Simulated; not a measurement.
# CHSi (quartet): one geometry, many settings at scale of all distances = 1.116, part 2 of 2

Gaussian basis; the settings change from run to run. The steps go on from the part before.

**8. CCSDT(Q) on UHF/6-31G**

The input, in.yaml:

```yaml
crystal:
  periodic: [false, false, false]
  atoms:
    - {symbol: Si, position_ang: [0.000000, -0.092886, 0.588391]}
    - {symbol: C, position_ang: [0.000000, 0.085064, -1.457220]}
    - {symbol: H, position_ang: [0.000000, 1.574561, 0.969286]}
basis:
  gaussian: {orbitals: 6-31G}
magnetization: {spin_polarized: true, initial_magnetization: 3}
correlation: {method: ccsdt_q, electrons: outside_noble_gas}
accuracy: high
output: {forces: true}
```

Command:

```
> dft run in.yaml --threads 1 --pin off --events-out ev --progress --plain --max-ram 2393MiB
```

The program printed:

```text
Functional definition: HF
  name "HF"
  cite "Fock, Z. Phys. 61, 126 (1930) doi:10.1007/BF01340294"
  parent pbe
  exchange = exact_x
  correlation = 0
534 factors; integrals over basis functions are off by at most 3.9e-9 eV
mean field evaluation 1: about -8900.2294 eV, gradient 6.9e0 eV
mean field evaluation 2: about -8900.2319 eV, gradient 6.9e0 eV
mean field evaluation 4: about -8901.1736 eV, gradient 2.1e0 eV
mean field evaluation 8: about -8901.5282 eV, gradient 1.7e-1 eV
mean field evaluation 16: about -8901.5292 eV, gradient 1.6e-8 eV
mean field evaluation 32: about -8901.5292 eV, gradient 1.3e-3 eV
mean field evaluation 64: about -8900.0016 eV, gradient 1.1e-2 eV
mean field evaluation 96: about -8899.8660 eV, gradient 1.1e-1 eV
mean field evaluation 128: about -8898.4939 eV, gradient 2.5e-2 eV
mean field evaluation 160: about -8898.4948 eV, gradient 1.8e-2 eV
mean field -8901.52922397 eV, -327.1251653076 hartree, gradient 1.6e-8 eV, S^2 3.765766; 6 other end points of the search recorded, 0 dependent functions left out
determinant -8901.52922397 eV, -327.1251653076 hartree, with singles and doubles -8904.39824804 eV, -327.2305999976 hartree
determinant -8900.00132566 eV, -327.0690160804 hartree, with singles and doubles -8902.76962463 eV, -327.1707491911 hartree
determinant -8899.86642100 eV, -327.0640584255 hartree, with singles and doubles -8902.78270483 eV, -327.1712298795 hartree
6 core orbitals not correlated: weight in the atoms' cores, before any rotation towards them, 1.000 or more for the frozen orbitals, at most 0.000 for the correlated occupied ones
reference -8901.52922397 eV, -327.1251653076 hartree; 6, 3 occupied and 12, 15 virtual orbitals, 534 factors
second order -2.00858965 eV of doubles, -0.00000000 eV of singles
cycle   1  -2.47007159 eV  change   -4.6e-1 eV  update   8.6e-2
cycle   2  -2.79923121 eV  change   -3.3e-1 eV  update   4.6e-2
cycle   3  -2.90244269 eV  change   -1.0e-1 eV  update   3.0e-2
cycle   4  -2.94785851 eV  change   -4.5e-2 eV  update   2.0e-2
cycle   5  -2.97442369 eV  change   -2.7e-2 eV  update   1.3e-2
cycle   6  -2.99143374 eV  change   -1.7e-2 eV  update   7.7e-3
cycle   7  -2.99442544 eV  change   -3.0e-3 eV  update   4.1e-3
cycle   8  -2.99996476 eV  change   -5.5e-3 eV  update   2.3e-3
cycle   9  -3.00147138 eV  change   -1.5e-3 eV  update   1.4e-3
cycle  10  -3.00099179 eV  change    4.8e-4 eV  update   7.8e-4
cycle  11  -3.00123149 eV  change   -2.4e-4 eV  update   4.3e-4
cycle  12  -3.00124983 eV  change   -1.8e-5 eV  update   2.2e-4
cycle  13  -3.00133386 eV  change   -8.4e-5 eV  update   1.2e-4
cycle  14  -3.00123182 eV  change    1.0e-4 eV  update   6.4e-5
cycle  15  -3.00117811 eV  change    5.4e-5 eV  update   3.0e-5
cycle  16  -3.00117777 eV  change    3.4e-7 eV  update   1.7e-5
cycle  17  -3.00119576 eV  change   -1.8e-5 eV  update   1.0e-5
cycle  18  -3.00120489 eV  change   -9.1e-6 eV  update   5.0e-6
cycle  19  -3.00120296 eV  change    1.9e-6 eV  update   2.9e-6
cycle  20  -3.00119879 eV  change    4.2e-6 eV  update   1.7e-6
cycle  21  -3.00119790 eV  change    8.9e-7 eV  update   9.9e-7
cycle  22  -3.00119777 eV  change    1.3e-7 eV  update   7.0e-7
cycle  23  -3.00119764 eV  change    1.3e-7 eV  update   5.2e-7
cycle  24  -3.00119721 eV  change    4.3e-7 eV  update   3.4e-7
cycle  25  -3.00119654 eV  change    6.6e-7 eV  update   2.1e-7
cycle  26  -3.00119631 eV  change    2.3e-7 eV  update   1.2e-7
cycle  27  -3.00119628 eV  change    3.1e-8 eV  update   6.3e-8
cycle  28  -3.00119628 eV  change    6.6e-9 eV  update   4.3e-8
cycle  29  -3.00119629 eV  change   -1.1e-8 eV  update   3.5e-8
cycle  30  -3.00119630 eV  change   -1.3e-8 eV  update   2.2e-8
cycle  31  -3.00119631 eV  change   -1.1e-8 eV  update   1.2e-8
cycle  32  -3.00119632 eV  change   -7.2e-9 eV  update   6.7e-9
cycle  33  -3.00119632 eV  change   5.3e-10 eV  update   3.5e-9
cycle  34  -3.00119632 eV  change   -1.4e-9 eV  update   1.7e-9
cycle  35  -3.00119632 eV  change  -4.9e-10 eV  update  8.0e-10
cycle  36  -3.00119632 eV  change  -9.0e-10 eV  update  4.6e-10
cycle  37  -3.00119632 eV  change  -3.8e-10 eV  update  2.3e-10
perturbative correction -0.00882302 eV, -0.0003242399 hartree
the calculation of the forces begins
Total energy: -8904.53924330 eV, -327.2357814780 hartree
Atom 0 at     0.000000    -0.092886     0.588391 Å, force     0.000000     1.134898    -0.828518 eV/Å
Atom 1 at     0.000000     0.085064    -1.457220 Å, force     0.000000    -0.046017     1.142752 eV/Å
Atom 2 at     0.000000     1.574561     0.969286 Å, force    -0.000000    -1.088881    -0.314235 eV/Å
Dipole moment:    -0.000000    -0.067439     0.213099 e Å
```

Wall time 16 s (1 thread of Arm Neoverse V1, shared host).

From the report: ⟨S²⟩ of the determinant 3.766 (pure quartet: 3.75); correlation -3.0100 eV; T1 0.055; largest double amplitude 0.14.

**9. MP2 on UHF/6-31G**

in.yaml, as its differences from that of step 8:

```diff
@@ -9,4 +9,3 @@
 magnetization: {spin_polarized: true, initial_magnetization: 3}
-correlation: {method: ccsdt_q, electrons: outside_noble_gas}
-accuracy: high
+correlation: {method: mp2, electrons: all}
 output: {forces: true}
```

Launched as before.

The program printed:

```text
Functional definition: HF
  name "HF"
  cite "Fock, Z. Phys. 61, 126 (1930) doi:10.1007/BF01340294"
  parent pbe
  exchange = exact_x
  correlation = 0
299 factors; integrals over basis functions are off by at most 2.2e-4 eV
mean field evaluation 1: about -8900.2297 eV, gradient 6.9e0 eV
mean field evaluation 2: about -8900.2319 eV, gradient 6.9e0 eV
mean field evaluation 4: about -8901.1735 eV, gradient 2.1e0 eV
mean field evaluation 8: about -8901.5281 eV, gradient 1.7e-1 eV
mean field evaluation 16: about -8900.9550 eV, gradient 3.1e0 eV
mean field evaluation 32: about -8896.8267 eV, gradient 8.2e0 eV
mean field -8901.52914117 eV, -327.1251622647 hartree, gradient 2.4e-6 eV, S^2 3.765766; 4 other end points of the search recorded, 0 dependent functions left out
reference -8901.52914117 eV, -327.1251622647 hartree; 12, 9 occupied and 12, 15 virtual orbitals, 299 factors
second order -2.14020331 eV of doubles, -0.00000000 eV of singles
the calculation of the forces begins
Total energy: -8903.66934448 eV, -327.2038132856 hartree
Atom 0 at     0.000000    -0.092886     0.588391 Å, force     0.000000     1.361154    -0.918956 eV/Å
Atom 1 at     0.000000     0.085064    -1.457220 Å, force    -0.000000     0.011035     1.394795 eV/Å
Atom 2 at     0.000000     1.574561     0.969286 Å, force    -0.000000    -1.372189    -0.475839 eV/Å
Dipole moment:     0.000000    -0.041423     0.212931 e Å
```

Run time: 0.39 s. Hardware: 1 thread of Arm Neoverse V1, shared host.

From the report: ⟨S²⟩ of the determinant 3.766 (pure quartet: 3.75).

**10. CCSDT/def2-SVP**

The input, in.yaml:

```yaml
crystal:
  periodic: [false, false, false]
  atoms:
    - {symbol: Si, position_ang: [0.000000, -0.092886, 0.588391]}
    - {symbol: C, position_ang: [0.000000, 0.085064, -1.457220]}
    - {symbol: H, position_ang: [0.000000, 1.574561, 0.969286]}
basis:
  gaussian: {orbitals: def2-SVP}
magnetization: {spin_polarized: false, initial_magnetization: 3}
hamiltonian: {xc: {name: r2SCAN}}
correlation: {method: ccsdt, electrons: outside_noble_gas}
accuracy: high
scf: {lower_state_search: off}
```

Same command.

The program printed:

```text
Functional definition: r2SCAN
  name "r2SCAN"
  cite "Furness, Kaplan, Ning, Perdew & Sun, J. Phys. Chem. Lett. 11, 8208 (2020) doi:10.1021/acs.jpclett.0c02405"
  cite "Furness, Kaplan, Ning, Perdew & Sun, J. Phys. Chem. Lett. 11, 9248 (2020) doi:10.1021/acs.jpclett.0c03077"
  parent r2scan
  parameter k0 = 0.174
  parameter k1 = 0.065
  parameter a1 = 4.9479
  exchange = r2scan_x(k0 = k0, k1 = k1, a1 = a1)
  correlation = r2scan_c
these checks for a lower state are left out or cut short: stability, starts, cluster_reference, orbital_swaps, neighbouring_geometries, increment
689 factors; integrals over basis functions are off by at most 3.7e-9 eV
mean field evaluation 1: about -8915.2911 eV, gradient 2.3e1 eV
mean field evaluation 2: about -8915.2866 eV, gradient 2.3e1 eV
mean field evaluation 4: about -8917.7564 eV, gradient 9.0e0 eV
mean field evaluation 8: about -8918.5968 eV, gradient 2.7e-1 eV
mean field evaluation 16: about -8918.6005 eV, gradient 1.5e-3 eV
mean field -8918.60053020 eV, -327.7525242402 hartree, gradient 3.0e-8 eV, S^2 3.750000; 0 other end points of the search recorded, 0 dependent functions left out
6 core orbitals not correlated: weight in the atoms' cores, before any rotation towards them, 1.000 or more for the frozen orbitals, at most 0.000 for the correlated occupied ones
reference -8898.66488807 eV, -327.0199029048 hartree; 6, 3 occupied and 25, 28 virtual orbitals, 689 factors
second order -4.37356517 eV of doubles, -0.32931302 eV of singles
cycle   1  -5.05912798 eV  change   -3.5e-1 eV  update   9.3e-2
cycle   2  -5.38424508 eV  change   -3.3e-1 eV  update   5.1e-2
cycle   3  -5.62841530 eV  change   -2.4e-1 eV  update   2.4e-2
cycle   4  -5.62675618 eV  change    1.7e-3 eV  update   9.9e-3
cycle   5  -5.63084000 eV  change   -4.1e-3 eV  update   6.9e-3
cycle   6  -5.63714513 eV  change   -6.3e-3 eV  update   4.3e-3
cycle   7  -5.63723917 eV  change   -9.4e-5 eV  update   2.8e-3
cycle   8  -5.63732441 eV  change   -8.5e-5 eV  update   1.7e-3
cycle   9  -5.63845455 eV  change   -1.1e-3 eV  update   8.3e-4
cycle  10  -5.63780538 eV  change    6.5e-4 eV  update   4.8e-4
cycle  11  -5.63802229 eV  change   -2.2e-4 eV  update   2.8e-4
cycle  12  -5.63817489 eV  change   -1.5e-4 eV  update   1.4e-4
cycle  13  -5.63825419 eV  change   -7.9e-5 eV  update   8.3e-5
cycle  14  -5.63828814 eV  change   -3.4e-5 eV  update   4.1e-5
cycle  15  -5.63828790 eV  change    2.4e-7 eV  update   2.5e-5
cycle  16  -5.63825814 eV  change    3.0e-5 eV  update   1.4e-5
cycle  17  -5.63825379 eV  change    4.3e-6 eV  update   7.8e-6
cycle  18  -5.63825394 eV  change   -1.5e-7 eV  update   4.3e-6
cycle  19  -5.63825391 eV  change    2.8e-8 eV  update   2.5e-6
cycle  20  -5.63825616 eV  change   -2.3e-6 eV  update   1.6e-6
cycle  21  -5.63825611 eV  change    5.8e-8 eV  update   8.9e-7
cycle  22  -5.63825585 eV  change    2.5e-7 eV  update   4.6e-7
cycle  23  -5.63825619 eV  change   -3.4e-7 eV  update   2.3e-7
cycle  24  -5.63825623 eV  change   -3.7e-8 eV  update   1.4e-7
cycle  25  -5.63825625 eV  change   -1.8e-8 eV  update   7.4e-8
cycle  26  -5.63825627 eV  change   -2.6e-8 eV  update   4.6e-8
cycle  27  -5.63825629 eV  change   -1.6e-8 eV  update   4.1e-8
cycle  28  -5.63825630 eV  change   -6.7e-9 eV  update   2.1e-8
cycle  29  -5.63825630 eV  change   -4.6e-9 eV  update   1.1e-8
cycle  30  -5.63825630 eV  change  -9.7e-10 eV  update   5.0e-9
cycle  31  -5.63825630 eV  change  -4.3e-10 eV  update   2.7e-9
cycle  32  -5.63825630 eV  change  -8.5e-10 eV  update   1.5e-9
cycle  33  -5.63825630 eV  change   9.2e-11 eV  update  9.2e-10
Total energy: -8904.30314437 eV, -327.2271050023 hartree
Checks for a lower state left out: stability, starts, cluster_reference, orbital_swaps, neighbouring_geometries, increment
```

Wall time 10 s (1 thread of Arm Neoverse V1, shared host).

From the report: correlation -5.6383 eV; T1 0.021; largest double amplitude 0.12. The orbitals are Kohn-Sham ones, so correlation energy and T1 don't compare with those on Hartree-Fock orbitals.

**11. The runs in one table**

Where basis and cores are those of an earlier FCI/6-31G run (-8904.5399 eV), and the state is the same kind, the miss against it is given. † marks a result that the program doubts.

| level | correlated | functions | energy (eV) | from FCI (meV) | time |
| --- | --- | --- | --- | --- | --- |
| CCSD on ROHF/cc-pVDZ | outside noble gas | 37 | -8907.8670 |  | 0.69 s |
| MP2 on ROHF/6-31G | outside noble gas | 24 | -8903.5209 | 1019.0 | 0.48 s |
| CASCI(5,4)/6-31G (excited root 3 of an average) |  | 24 | -8891.3316 |  | 0.54 s |
| CISD/6-31G | valence | 24 | -8904.2404 |  | 1.1 s |
| CCSD on UHF/STO-3G † | valence | 15 | -8800.3632 |  | 0.72 s |
| MRCISD+Q(3,5)/6-31G (beside a point charge) | valence | 24 | -8905.1340 |  | 0.99 s |
| CCSDT(Q) on UHF/6-31G | outside noble gas | 24 | -8904.5392 | 0.6 | 16 s |
| MP2 on UHF/6-31G | all | 24 | -8903.6693 |  | 0.39 s |
| CCSDT/def2-SVP (on r2SCAN orbitals) | outside noble gas | 37 | -8904.3031 |  | 10 s |

**12. Outcome**

This closing draws on all 2 parts.

| quantity | value |
| --- | --- |
| runs | 9 |
| quickest | MP2 on UHF/6-31G, 0.39 s |
| slowest | CCSDT(Q) on UHF/6-31G, 16 s |

What this shows: Total energies in different bases, with other cores or another treatment of relativity can't be set against each other. CCSDT(Q) on UHF/6-31G took 40 times as long as MP2 on UHF/6-31G; the jobs differ in more than the method. Among the correlated runs with a miss given, it spans +1 to +1019 meV.
